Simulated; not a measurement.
# BH3F (doublet): wB97M-V, B2PLYP, RPA-PBE over a scan of the distance B1–H4 along a hydrogen transfer, cc-pVDZ, part 2 of 3

Gaussian basis; cc-pVDZ, all electrons in the functionals, frozen cores in the correlation of double hybrids and RPA. Earlier steps stand in the parts before.

## 9. wB97M-V, 1.472 Å

Input file in.yaml:

```yaml
crystal:
  periodic: [false, false, false]
  atoms:
    - {symbol: B, position_ang: [-1.407686, 0.000000, 0.000000]}
    - {symbol: H, position_ang: [-2.004420, 1.033571, 0.000000]}
    - {symbol: H, position_ang: [-2.004420, -1.033571, 0.000000]}
    - {symbol: H, position_ang: [0.064314, 0.000000, 0.000000]}
    - {symbol: F, position_ang: [1.010314, 0.000000, 0.000000]}
basis:
  gaussian: {orbitals: cc-pVDZ}
magnetization: {spin_polarized: true, initial_magnetization: 1}
hamiltonian: {xc: {name: wB97M-V}}
output: {forces: true, orbitals: {seedname: orbitals}}
```

The run is started by

```bash
> dft run in.yaml --threads 1 --pin off --events-out ev --progress --plain --max-ram 2393MiB
```

Output:

```text
Functional definition: wB97M-V
  name "wB97M-V"
  cite "Mardirossian & Head-Gordon, J. Chem. Phys. 144, 214110 (2016) doi:10.1063/1.4952647"
  cite "Becke, J. Chem. Phys. 107, 8554 (1997) doi:10.1063/1.475007"
  cite "Vydrov & Van Voorhis, J. Chem. Phys. 133, 244103 (2010) doi:10.1063/1.3521275"
  # Of w^i u^j: cxij and so on, Table III.
  parameter omega = 0.3/bohr
  parameter cx = 0.15
  parameter cx01 = 1.007
  parameter cx10 = 0.259
  parameter css00 = 0.443
  parameter css04 = -1.437
  parameter css10 = -4.535
  parameter css20 = -3.390
  parameter css43 = 4.278
  parameter cos00 = 1.000
  parameter cos10 = 1.358
  parameter cos20 = 2.924
  parameter cos21 = -8.812
  parameter cos60 = -1.390
  parameter cos61 = 9.142
  parameter b = 6.0
  parameter c = 0.01
  gx(w, u) = 1 - cx + cx01*u + cx10*w
  gss(w, u) = css00 + css04*u^4 + css10*w + css20*w^2 + css43*w^4*u^3
  gos(w, u) = cos00 + cos10*w + (cos20 + cos21*u)*w^2 + (cos60 + cos61*u)*w^6
  exchange = spin_sum(e_x_unif_sr(omega)*gx(b97_w, b97_u_x)) + cx*exact_x_sr(omega) + exact_x_lr(omega)
  correlation = spin_sum(e_c_pw_mod_same_spin*gss(b97_w, b97_u_same))
      + integral(e_c_pw_mod_opposite_spin*gos(b97_w_opposite, b97_u_opposite)) + vv10(b, c)
388 factors; integrals over basis functions are off by at most 1.3e-3 eV
128 factors; integrals over basis functions are off by at most 1.2e-5 eV
mean field evaluation 1: about -3435.3488 eV, gradient 1.9e1 eV
mean field evaluation 2: about -3435.4294 eV, gradient 2.1e1 eV
mean field evaluation 4: about -3436.7245 eV, gradient 2.8e-1 eV
mean field evaluation 8: about -3436.7762 eV, gradient 2.9e-2 eV
mean field evaluation 16: about -3436.7762 eV, gradient 7.7e-5 eV
mean field -3436.77618431 eV, -126.2991952429 hartree, gradient 7.7e-5 eV, S^2 0.751666; 0 other end points of the search recorded, 0 dependent functions left out
the calculation of the forces begins
reference -3436.77621364 eV, -126.2991963206 hartree; 9, 8 occupied and 34, 35 virtual orbitals, 388 factors
Total energy: -3436.77621364 eV, -126.2991963206 hartree
Atom 0 at    -1.407686     0.000000     0.000000 Å, force    -2.332355    -0.000000     0.000000 eV/Å
Atom 1 at    -2.004420     1.033571     0.000000 Å, force     0.320620     0.372165    -0.000000 eV/Å
Atom 2 at    -2.004420    -1.033571     0.000000 Å, force     0.320620    -0.372165     0.000000 eV/Å
Atom 3 at     0.064314     0.000000     0.000000 Å, force    -0.723558     0.000000    -0.000000 eV/Å
Atom 4 at     1.010314     0.000000     0.000000 Å, force     2.414674    -0.000000     0.000000 eV/Å
Dipole moment:    -0.473468    -0.000000     0.000000 e Å
```

Run time: 3.4 s. Hardware: 1 thread of Arm Neoverse V2, shared host.

From the report: ⟨S²⟩ of the determinant 0.752 (pure doublet: 0.75).

From 1.194 Å: -0.409 eV.

## 10. wB97M-V, 1.518 Å

Input file in.yaml:

```yaml
crystal:
  periodic: [false, false, false]
  atoms:
    - {symbol: B, position_ang: [-1.409099, 0.000000, 0.000000]}
    - {symbol: H, position_ang: [-2.005832, 1.033571, 0.000000]}
    - {symbol: H, position_ang: [-2.005832, -1.033571, 0.000000]}
    - {symbol: H, position_ang: [0.108901, 0.000000, 0.000000]}
    - {symbol: F, position_ang: [1.008901, 0.000000, 0.000000]}
basis:
  gaussian: {orbitals: cc-pVDZ}
magnetization: {spin_polarized: true, initial_magnetization: 1}
hamiltonian: {xc: {name: wB97M-V}}
output: {orbitals: {seedname: orbitals}}
```

Same command.

Output, cut to the lines that bear on the results:

```text
Functional definition: wB97M-V
  name "wB97M-V"
  cite "Mardirossian & Head-Gordon, J. Chem. Phys. 144, 214110 (2016) doi:10.1063/1.4952647"
  cite "Becke, J. Chem. Phys. 107, 8554 (1997) doi:10.1063/1.475007"
  cite "Vydrov & Van Voorhis, J. Chem. Phys. 133, 244103 (2010) doi:10.1063/1.3521275"
  # Of w^i u^j: cxij and so on, Table III.
[...]
  gx(w, u) = 1 - cx + cx01*u + cx10*w
[...]
388 factors; integrals over basis functions are off by at most 1.1e-3 eV
128 factors; integrals over basis functions are off by at most 1.2e-5 eV
[...]
mean field -3436.69715213 eV, -126.2962908636 hartree, gradient 6.3e-5 eV, S^2 0.751349; 0 other end points of the search recorded, 0 dependent functions left out
reference -3436.69718153 eV, -126.2962919441 hartree; 9, 8 occupied and 34, 35 virtual orbitals, 388 factors
Total energy: -3436.69718153 eV, -126.2962919441 hartree
```

Run time: 3.1 s. Hardware: 1 thread of Arm Neoverse V2, shared host.

From the report: ⟨S²⟩ of the determinant 0.751 (pure doublet: 0.75).

From 1.194 Å: -0.330 eV.

## 11. B2PLYP, 1.110 Å

Input file in.yaml:

```yaml
crystal:
  periodic: [false, false, false]
  atoms:
    - {symbol: B, position_ang: [-1.396574, 0.000000, 0.000000]}
    - {symbol: H, position_ang: [-1.993307, 1.033571, 0.000000]}
    - {symbol: H, position_ang: [-1.993307, -1.033571, 0.000000]}
    - {symbol: H, position_ang: [-0.286574, 0.000000, 0.000000]}
    - {symbol: F, position_ang: [1.021426, 0.000000, 0.000000]}
basis:
  gaussian: {orbitals: cc-pVDZ}
magnetization: {spin_polarized: true, initial_magnetization: 1}
hamiltonian: {xc: {name: B2PLYP}}
correlation: {electrons: outside_noble_gas}
```

Launched as before.

Output, cut to the lines that bear on the results:

```text
Functional definition: B2PLYP
  name "B2PLYP"
  cite "Grimme, J. Chem. Phys. 124, 034108 (2006) doi:10.1063/1.2148954"
  cite "Becke, Phys. Rev. A 38, 3098 (1988) doi:10.1103/PhysRevA.38.3098"
  cite "Lee, Yang & Parr, Phys. Rev. B 37, 785 (1988) doi:10.1103/PhysRevB.37.785"
[...]
386 factors; integrals over basis functions are off by at most 1.1e-3 eV
[...]
mean field -3432.35718117 eV, -126.1367998727 hartree, gradient 2.0e-6 eV, S^2 0.758103; 0 other end points of the search recorded, 0 dependent functions left out
2 core orbitals not correlated: weight in the atoms' cores, before any rotation towards them, 1.000 or more for the frozen orbitals, at most 0.000 for the correlated occupied ones
reference -3432.35728692 eV, -126.1368037588 hartree; 7, 6 occupied and 34, 35 virtual orbitals, 386 factors
second order -8.58514514 eV of doubles, -0.00000000 eV of singles
Total energy: -3434.67527610 eV, -126.2219882903 hartree
```

Run time: 0.93 s. Hardware: 1 thread of Arm Neoverse V2, shared host.

From the report: ⟨S²⟩ of the determinant 0.758 (pure doublet: 0.75).

## 12. B2PLYP, 1.194 Å

Input file in.yaml:

```yaml
crystal:
  periodic: [false, false, false]
  atoms:
    - {symbol: B, position_ang: [-1.399136, 0.000000, 0.000000]}
    - {symbol: H, position_ang: [-1.995869, 1.033571, 0.000000]}
    - {symbol: H, position_ang: [-1.995869, -1.033571, 0.000000]}
    - {symbol: H, position_ang: [-0.205670, 0.000000, 0.000000]}
    - {symbol: F, position_ang: [1.018864, 0.000000, 0.000000]}
basis:
  gaussian: {orbitals: cc-pVDZ}
magnetization: {spin_polarized: true, initial_magnetization: 1}
hamiltonian: {xc: {name: B2PLYP}}
correlation: {electrons: outside_noble_gas}
```

Launched as before.

Output, cut to the lines that bear on the results:

```text
Functional definition: B2PLYP
  name "B2PLYP"
  cite "Grimme, J. Chem. Phys. 124, 034108 (2006) doi:10.1063/1.2148954"
  cite "Becke, Phys. Rev. A 38, 3098 (1988) doi:10.1103/PhysRevA.38.3098"
  cite "Lee, Yang & Parr, Phys. Rev. B 37, 785 (1988) doi:10.1103/PhysRevB.37.785"
[...]
386 factors; integrals over basis functions are off by at most 1.2e-3 eV
[...]
mean field -3432.57288051 eV, -126.1447266772 hartree, gradient 2.9e-6 eV, S^2 0.760039; 0 other end points of the search recorded, 0 dependent functions left out
2 core orbitals not correlated: weight in the atoms' cores, before any rotation towards them, 1.000 or more for the frozen orbitals, at most 0.000 for the correlated occupied ones
reference -3432.57298640 eV, -126.1447305686 hartree; 7, 6 occupied and 34, 35 virtual orbitals, 386 factors
second order -8.86988063 eV of doubles, -0.00000000 eV of singles
Total energy: -3434.96785417 eV, -126.2327403359 hartree
```

Run time: 0.93 s. Hardware: 1 thread of Arm Neoverse V2, shared host.

From the report: ⟨S²⟩ of the determinant 0.760 (pure doublet: 0.75).

## 13. B2PLYP, 1.240 Å

Input file in.yaml:

```yaml
crystal:
  periodic: [false, false, false]
  atoms:
    - {symbol: B, position_ang: [-1.400564, 0.000000, 0.000000]}
    - {symbol: H, position_ang: [-1.997298, 1.033571, 0.000000]}
    - {symbol: H, position_ang: [-1.997298, -1.033571, 0.000000]}
    - {symbol: H, position_ang: [-0.160564, 0.000000, 0.000000]}
    - {symbol: F, position_ang: [1.017436, 0.000000, 0.000000]}
basis:
  gaussian: {orbitals: cc-pVDZ}
magnetization: {spin_polarized: true, initial_magnetization: 1}
hamiltonian: {xc: {name: B2PLYP}}
correlation: {electrons: outside_noble_gas}
```

The command is unchanged.

Output, cut to the lines that bear on the results:

```text
Functional definition: B2PLYP
  name "B2PLYP"
  cite "Grimme, J. Chem. Phys. 124, 034108 (2006) doi:10.1063/1.2148954"
  cite "Becke, Phys. Rev. A 38, 3098 (1988) doi:10.1103/PhysRevA.38.3098"
  cite "Lee, Yang & Parr, Phys. Rev. B 37, 785 (1988) doi:10.1103/PhysRevB.37.785"
[...]
386 factors; integrals over basis functions are off by at most 1.4e-3 eV
[...]
mean field -3432.65879157 eV, -126.1478838503 hartree, gradient 3.2e-6 eV, S^2 0.760473; 0 other end points of the search recorded, 0 dependent functions left out
2 core orbitals not correlated: weight in the atoms' cores, before any rotation towards them, 1.000 or more for the frozen orbitals, at most 0.000 for the correlated occupied ones
reference -3432.65889761 eV, -126.1478877474 hartree; 7, 6 occupied and 34, 35 virtual orbitals, 386 factors
second order -9.00320553 eV of doubles, -0.00000000 eV of singles
Total energy: -3435.08976310 eV, -126.2372204066 hartree
```

It took 0.93 s on 1 thread of Arm Neoverse V2, shared host.

From the report: ⟨S²⟩ of the determinant 0.760 (pure doublet: 0.75).

From 1.194 Å: -0.122 eV.

## 14. B2PLYP, 1.286 Å

Input file in.yaml:

```yaml
crystal:
  periodic: [false, false, false]
  atoms:
    - {symbol: B, position_ang: [-1.401976, 0.000000, 0.000000]}
    - {symbol: H, position_ang: [-1.998710, 1.033571, 0.000000]}
    - {symbol: H, position_ang: [-1.998710, -1.033571, 0.000000]}
    - {symbol: H, position_ang: [-0.115976, 0.000000, 0.000000]}
    - {symbol: F, position_ang: [1.016024, 0.000000, 0.000000]}
basis:
  gaussian: {orbitals: cc-pVDZ}
magnetization: {spin_polarized: true, initial_magnetization: 1}
hamiltonian: {xc: {name: B2PLYP}}
correlation: {electrons: outside_noble_gas}
```

Same command.

Output, cut to the lines that bear on the results:

```text
Functional definition: B2PLYP
  name "B2PLYP"
  cite "Grimme, J. Chem. Phys. 124, 034108 (2006) doi:10.1063/1.2148954"
  cite "Becke, Phys. Rev. A 38, 3098 (1988) doi:10.1103/PhysRevA.38.3098"
  cite "Lee, Yang & Parr, Phys. Rev. B 37, 785 (1988) doi:10.1103/PhysRevB.37.785"
[...]
386 factors; integrals over basis functions are off by at most 1.6e-3 eV
[...]
mean field -3432.73855954 eV, -126.1508152694 hartree, gradient 3.1e-6 eV, S^2 0.760135; 0 other end points of the search recorded, 0 dependent functions left out
2 core orbitals not correlated: weight in the atoms' cores, before any rotation towards them, 1.000 or more for the frozen orbitals, at most 0.000 for the correlated occupied ones
reference -3432.73866582 eV, -126.1508191751 hartree; 7, 6 occupied and 34, 35 virtual orbitals, 386 factors
second order -9.09895290 eV of doubles, -0.00000000 eV of singles
Total energy: -3435.19538311 eV, -126.2411018701 hartree
```

Run time: 0.93 s. Hardware: 1 thread of Arm Neoverse V2, shared host.

From the report: ⟨S²⟩ of the determinant 0.760 (pure doublet: 0.75).

From 1.194 Å: -0.228 eV.

## 15. B2PLYP, 1.333 Å

Input file in.yaml:

```yaml
crystal:
  periodic: [false, false, false]
  atoms:
    - {symbol: B, position_ang: [-1.403419, 0.000000, 0.000000]}
    - {symbol: H, position_ang: [-2.000153, 1.033571, 0.000000]}
    - {symbol: H, position_ang: [-2.000153, -1.033571, 0.000000]}
    - {symbol: H, position_ang: [-0.070419, 0.000000, 0.000000]}
    - {symbol: F, position_ang: [1.014581, 0.000000, 0.000000]}
basis:
  gaussian: {orbitals: cc-pVDZ}
magnetization: {spin_polarized: true, initial_magnetization: 1}
hamiltonian: {xc: {name: B2PLYP}}
correlation: {electrons: outside_noble_gas}
```

The command is unchanged.

Output, cut to the lines that bear on the results:

```text
Functional definition: B2PLYP
  name "B2PLYP"
  cite "Grimme, J. Chem. Phys. 124, 034108 (2006) doi:10.1063/1.2148954"
  cite "Becke, Phys. Rev. A 38, 3098 (1988) doi:10.1103/PhysRevA.38.3098"
  cite "Lee, Yang & Parr, Phys. Rev. B 37, 785 (1988) doi:10.1103/PhysRevB.37.785"
[...]
386 factors; integrals over basis functions are off by at most 1.7e-3 eV
[...]
mean field -3432.82122446 eV, -126.1538531490 hartree, gradient 2.8e-6 eV, S^2 0.759032; 0 other end points of the search recorded, 0 dependent functions left out
2 core orbitals not correlated: weight in the atoms' cores, before any rotation towards them, 1.000 or more for the frozen orbitals, at most 0.000 for the correlated occupied ones
reference -3432.82133108 eV, -126.1538570674 hartree; 7, 6 occupied and 34, 35 virtual orbitals, 386 factors
second order -9.14960297 eV of doubles, -0.00000000 eV of singles
Total energy: -3435.29172388 eV, -126.2446423284 hartree
```

It took 0.9 s on 1 thread of Arm Neoverse V2, shared host.

From the report: ⟨S²⟩ of the determinant 0.759 (pure doublet: 0.75).

From 1.194 Å: -0.324 eV.

## 16. B2PLYP, 1.379 Å

Input file in.yaml:

```yaml
crystal:
  periodic: [false, false, false]
  atoms:
    - {symbol: B, position_ang: [-1.404831, 0.000000, 0.000000]}
    - {symbol: H, position_ang: [-2.001565, 1.033571, 0.000000]}
    - {symbol: H, position_ang: [-2.001565, -1.033571, 0.000000]}
    - {symbol: H, position_ang: [-0.025831, 0.000000, 0.000000]}
    - {symbol: F, position_ang: [1.013169, 0.000000, 0.000000]}
basis:
  gaussian: {orbitals: cc-pVDZ}
magnetization: {spin_polarized: true, initial_magnetization: 1}
hamiltonian: {xc: {name: B2PLYP}}
correlation: {electrons: outside_noble_gas}
```

Launched as before.

Output, cut to the lines that bear on the results:

```text
Functional definition: B2PLYP
  name "B2PLYP"
  cite "Grimme, J. Chem. Phys. 124, 034108 (2006) doi:10.1063/1.2148954"
  cite "Becke, Phys. Rev. A 38, 3098 (1988) doi:10.1103/PhysRevA.38.3098"
  cite "Lee, Yang & Parr, Phys. Rev. B 37, 785 (1988) doi:10.1103/PhysRevB.37.785"
[...]
387 factors; integrals over basis functions are off by at most 1.7e-3 eV
[...]
mean field -3432.90015671 eV, -126.1567538557 hartree, gradient 2.2e-6 eV, S^2 0.757513; 0 other end points of the search recorded, 0 dependent functions left out
2 core orbitals not correlated: weight in the atoms' cores, before any rotation towards them, 1.000 or more for the frozen orbitals, at most 0.000 for the correlated occupied ones
reference -3432.90026378 eV, -126.1567577905 hartree; 7, 6 occupied and 34, 35 virtual orbitals, 387 factors
second order -9.15155667 eV of doubles, -0.00000000 eV of singles
Total energy: -3435.37118408 eV, -126.2475624367 hartree
```

Run time: 0.9 s. Hardware: 1 thread of Arm Neoverse V2, shared host.

From the report: ⟨S²⟩ of the determinant 0.758 (pure doublet: 0.75).

From 1.194 Å: -0.403 eV.

## 17. B2PLYP, 1.425 Å

Input file in.yaml:

```yaml
crystal:
  periodic: [false, false, false]
  atoms:
    - {symbol: B, position_ang: [-1.406244, 0.000000, 0.000000]}
    - {symbol: H, position_ang: [-2.002977, 1.033571, 0.000000]}
    - {symbol: H, position_ang: [-2.002977, -1.033571, 0.000000]}
    - {symbol: H, position_ang: [0.018756, 0.000000, 0.000000]}
    - {symbol: F, position_ang: [1.011756, 0.000000, 0.000000]}
basis:
  gaussian: {orbitals: cc-pVDZ}
magnetization: {spin_polarized: true, initial_magnetization: 1}
hamiltonian: {xc: {name: B2PLYP}}
correlation: {electrons: outside_noble_gas}
```

Same command.

Output, cut to the lines that bear on the results:

```text
Functional definition: B2PLYP
  name "B2PLYP"
  cite "Grimme, J. Chem. Phys. 124, 034108 (2006) doi:10.1063/1.2148954"
  cite "Becke, Phys. Rev. A 38, 3098 (1988) doi:10.1103/PhysRevA.38.3098"
  cite "Lee, Yang & Parr, Phys. Rev. B 37, 785 (1988) doi:10.1103/PhysRevB.37.785"
[...]
388 factors; integrals over basis functions are off by at most 1.4e-3 eV
[...]
mean field -3432.96395256 eV, -126.1590983100 hartree, gradient 1.7e-6 eV, S^2 0.755953; 0 other end points of the search recorded, 0 dependent functions left out
2 core orbitals not correlated: weight in the atoms' cores, before any rotation towards them, 1.000 or more for the frozen orbitals, at most 0.000 for the correlated occupied ones
reference -3432.96406018 eV, -126.1591022650 hartree; 7, 6 occupied and 34, 35 virtual orbitals, 388 factors
second order -9.11301122 eV of doubles, -0.00000000 eV of singles
Total energy: -3435.42457321 eV, -126.2495244510 hartree
```

Wall time 0.93 s (1 thread of Arm Neoverse V2, shared host).

From the report: ⟨S²⟩ of the determinant 0.756 (pure doublet: 0.75).

From 1.194 Å: -0.457 eV.

## 18. B2PLYP, 1.472 Å

Input file in.yaml:

```yaml
crystal:
  periodic: [false, false, false]
  atoms:
    - {symbol: B, position_ang: [-1.407686, 0.000000, 0.000000]}
    - {symbol: H, position_ang: [-2.004420, 1.033571, 0.000000]}
    - {symbol: H, position_ang: [-2.004420, -1.033571, 0.000000]}
    - {symbol: H, position_ang: [0.064314, 0.000000, 0.000000]}
    - {symbol: F, position_ang: [1.010314, 0.000000, 0.000000]}
basis:
  gaussian: {orbitals: cc-pVDZ}
magnetization: {spin_polarized: true, initial_magnetization: 1}
hamiltonian: {xc: {name: B2PLYP}}
correlation: {electrons: outside_noble_gas}
```

Launched as before.

Output, cut to the lines that bear on the results:

```text
Functional definition: B2PLYP
  name "B2PLYP"
  cite "Grimme, J. Chem. Phys. 124, 034108 (2006) doi:10.1063/1.2148954"
  cite "Becke, Phys. Rev. A 38, 3098 (1988) doi:10.1103/PhysRevA.38.3098"
  cite "Lee, Yang & Parr, Phys. Rev. B 37, 785 (1988) doi:10.1103/PhysRevB.37.785"
[...]
388 factors; integrals over basis functions are off by at most 1.3e-3 eV
[...]
mean field -3432.98915904 eV, -126.1600246310 hartree, gradient 8.2e-6 eV, S^2 0.754602; 0 other end points of the search recorded, 0 dependent functions left out
2 core orbitals not correlated: weight in the atoms' cores, before any rotation towards them, 1.000 or more for the frozen orbitals, at most 0.000 for the correlated occupied ones
reference -3432.98926731 eV, -126.1600286100 hartree; 7, 6 occupied and 34, 35 virtual orbitals, 388 factors
second order -9.04275907 eV of doubles, -0.00000000 eV of singles
Total energy: -3435.43081226 eV, -126.2497537320 hartree
```

It took 0.93 s on 1 thread of Arm Neoverse V2, shared host.

From the report: ⟨S²⟩ of the determinant 0.755 (pure doublet: 0.75).

From 1.194 Å: -0.463 eV.

## 19. B2PLYP, 1.518 Å

Input file in.yaml:

```yaml
crystal:
  periodic: [false, false, false]
  atoms:
    - {symbol: B, position_ang: [-1.409099, 0.000000, 0.000000]}
    - {symbol: H, position_ang: [-2.005832, 1.033571, 0.000000]}
    - {symbol: H, position_ang: [-2.005832, -1.033571, 0.000000]}
    - {symbol: H, position_ang: [0.108901, 0.000000, 0.000000]}
    - {symbol: F, position_ang: [1.008901, 0.000000, 0.000000]}
basis:
  gaussian: {orbitals: cc-pVDZ}
magnetization: {spin_polarized: true, initial_magnetization: 1}
hamiltonian: {xc: {name: B2PLYP}}
correlation: {electrons: outside_noble_gas}
```

The command is unchanged.

Output, cut to the lines that bear on the results:

```text
Functional definition: B2PLYP
  name "B2PLYP"
  cite "Grimme, J. Chem. Phys. 124, 034108 (2006) doi:10.1063/1.2148954"
  cite "Becke, Phys. Rev. A 38, 3098 (1988) doi:10.1103/PhysRevA.38.3098"
  cite "Lee, Yang & Parr, Phys. Rev. B 37, 785 (1988) doi:10.1103/PhysRevB.37.785"
[...]
388 factors; integrals over basis functions are off by at most 1.1e-3 eV
[...]
mean field -3432.93978597 eV, -126.1582102042 hartree, gradient 6.6e-6 eV, S^2 0.753619; 0 other end points of the search recorded, 0 dependent functions left out
2 core orbitals not correlated: weight in the atoms' cores, before any rotation towards them, 1.000 or more for the frozen orbitals, at most 0.000 for the correlated occupied ones
reference -3432.93989496 eV, -126.1582142095 hartree; 7, 6 occupied and 34, 35 virtual orbitals, 388 factors
second order -8.95432860 eV of doubles, -0.00000000 eV of singles
Total energy: -3435.35756368 eV, -126.2470618962 hartree
```

It took 0.96 s on 1 thread of Arm Neoverse V2, shared host.

From the report: ⟨S²⟩ of the determinant 0.754 (pure doublet: 0.75).

From 1.194 Å: -0.390 eV.

## 20. RPA-PBE, 1.110 Å

Input file in.yaml:

```yaml
crystal:
  periodic: [false, false, false]
  atoms:
    - {symbol: B, position_ang: [-1.396574, 0.000000, 0.000000]}
    - {symbol: H, position_ang: [-1.993307, 1.033571, 0.000000]}
    - {symbol: H, position_ang: [-1.993307, -1.033571, 0.000000]}
    - {symbol: H, position_ang: [-0.286574, 0.000000, 0.000000]}
    - {symbol: F, position_ang: [1.021426, 0.000000, 0.000000]}
basis:
  gaussian: {orbitals: cc-pVDZ}
magnetization: {spin_polarized: true, initial_magnetization: 1}
hamiltonian: {xc: {name: PBE}}
correlation: {method: rpa, electrons: outside_noble_gas}
```

Launched as before.

Output, cut to the lines that bear on the results:

```text
Functional definition: PBE
  name "PBE"
  cite "Perdew, Burke & Ernzerhof, Phys. Rev. Lett. 77, 3865 (1996) doi:10.1103/PhysRevLett.77.3865"
  parent pbe
[...]
386 factors; integrals over basis functions are off by at most 1.1e-3 eV
[...]
mean field -3433.71987549 eV, -126.1868779652 hartree, gradient 9.6e-6 eV, S^2 0.751769; 0 other end points of the search recorded, 0 dependent functions left out
2 core orbitals not correlated: weight in the atoms' cores, before any rotation towards them, 1.000 or more for the frozen orbitals, at most 0.000 for the correlated occupied ones
reference -3420.36938507 eV, -125.6962564915 hartree; 7, 6 occupied and 34, 35 virtual orbitals, 386 factors
Total energy: -3433.34643989 eV, -126.1731544602 hartree
```

Wall time 0.78 s (1 thread of Arm Neoverse V2, shared host).

From the report: ⟨S²⟩ of the determinant 0.752 (pure doublet: 0.75).

(Part 2 of 3 ends here.)
